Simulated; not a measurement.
PBE against other levels and measurement: fcc Pt

Programs: an electronic-structure code.

```
property                                PBE    LDA  PBEsol  r²SCAN  HSE06  reference  PBE less reference
------------------------------------  -----  -----  ------  ------  -----  ---------  ------------------
lattice constant a (Å)                3.970  3.894   3.918   3.940  3.926      3.913             +1.46 %
bulk modulus (GPa)                      248    307     287     271    277        289             -14.2 %
cohesive energy (eV/atom)              5.54   7.11    6.41    5.68   4.88       5.87          not scored
elastic constant C11 (GPa)              306    381     357     329    329        358             -14.5 %
elastic constant C44 (GPa)             61.7   80.2    76.3    58.7   39.5       77.4               -20 %
Voigt–Reuss–Hill shear modulus (GPa)   53.6   69.1    65.7    52.0   39.3          –                   –
```

PBE is well off the measurement for the lattice constant a (+1.46 %, at least halved by LDA, PBEsol, r²SCAN, HSE06); bulk modulus (-14.2 %, at least halved by LDA, PBEsol, r²SCAN, HSE06); elastic constant C11 (-14.5 %, at least halved by LDA, PBEsol); elastic constant C44 (-20 %, at least halved by LDA, PBEsol). No measured value is used for the Voigt–Reuss–Hill shear modulus, where PBE lies 36 % above HSE06. That doesn't make PBE too stiff: HSE06's C44 (39.5 GPa) is much further below the measured 77.4 GPa than PBE's (61.7 GPa), and may suffer from its k mesh.

Low-temperature values still hold zero-point motion unless their source removed it.

Called well off clearly beyond 0.50 % for the lattice constant a, 10.0 % for the bulk modulus, 10.0 % for the elastic constant C11, 10.0 % for the elastic constant C44 (bounds picked here from the quality of each reference).

Not scored: cohesive energy (spin–orbit coupling left out).

The references are measured values: lattice constant a corrected to a static lattice, bulk modulus corrected to a static lattice, cohesive energy corrected to a static lattice, elastic constant C11 low temperature, elastic constant C44 low temperature.

Unless a row names a cell, each level is at its own relaxed cell.

Caveats: hybrids on metals are sensitive to the k mesh (HSE06); the free atom's electronic state is in doubt (PBE, PBEsol, HSE06). The program's density-functional and Hartree–Fock values are scalar-relativistic unless marked +SOC, with PAW data made under PBE.

References as tabulated in Mejia-Rodriguez and Trickey (2018), arXiv:1807.09216; Li et al. (2021), arXiv:2102.01972; Levämäki et al. (2014), arXiv:1402.3671.
